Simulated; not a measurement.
In DFT-LDA with PAW potentials, LaAlO$_{3}$ in the cubic perovskite structure (Pm-3m) relaxes to a = 3.738 Å. La has 12 nearest neighbours from 2.64 Å (cuboctahedral); Al has 6 nearest neighbours from 1.87 Å (octahedral). Against the elements it lies at -3.53 eV/atom, with no fitted shifts.

The Kohn–Sham gap is 3.52 eV (indirect). The valence maximum lies at R and the conduction minimum at Γ.

An equation-of-state fit gives a bulk modulus of 223 GPa. The relaxed-ion elastic constants in GPa are C11 = 387, C12 = 141, C44 = 170. The elastic constants imply a Debye temperature near 706 K. Perturbation theory gives ε∞ = 4.82. Letting the ions move raises it to ε0 = 30.5. Born charges are La +4.47, Al +2.90, O -2.46 e. The phonon dispersion is unstable, down to 80i cm⁻¹. Without the LO–TO term the highest mode at Γ lies at 692 cm⁻¹.

Measured, for comparison: a (Å) 3.810 [high temperature; as given in Fedwa El-Mellouhi, Edward N. Brothers, Melissa J. Lucero et al., Physical Review B (2013), arXiv:1211.6371] against 3.738. The calculation is for a static lattice.

This is a known high-temperature phase of the composition, computed here at zero pressure and temperature. The LDA relaxation kept the symmetry of its start. The references are the lowest solids computed at this level, not always the standard phases (solids in place of the gases). Spin–orbit coupling is left out wherever it is not named.

Potentials: the earlier of the program's two PAW sets. The files were generated under PBE; for other functionals the program regenerates the frozen cores, and for LDA and PBEsol the local potential too.
